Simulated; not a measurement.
Cuprite Ag₂O

Computed with r²SCAN (plane waves, PAW).

Run with plane-wave cutoff 560 eV, 8×8×8 k mesh, Fermi–Dirac smearing 0.01 eV, no spin polarisation, scalar-relativistic PAW data made under PBE.

Cell (relaxed at this level):

Ag₂O has the cubic space group Pn-3m, origin choice 1 (No. 224), Pearson symbol cP6. Cell: a = b = c = 4.7567 Å, α = β = γ = 90.00°. Ag on 4b is surrounded by 2 O at 2.060 Å (linear). O on 2a has 4 Ag at 2.060 Å (tetrahedral). (Neighbours: up to the widest gap in distance over summed covalent radii, below 1.35, at either atom; cation-cation and far metal-metal contacts left out.)

* **bulk modulus**: 82.7 GPa
* **band gap**: 0.24 eV
* **pressure derivative B′ of the bulk modulus**: 5.1

Measured, for comparison: band gap 1.2 eV (temperature not stated, no zero-point or thermal correction, photoconductivity; as tabulated in He and Franchini (2017), arXiv:1706.08159).

Spin–orbit coupling is not included.

Computing time: about 2.4 core-minutes (a rough figure).

The program is a code for electronic structure.
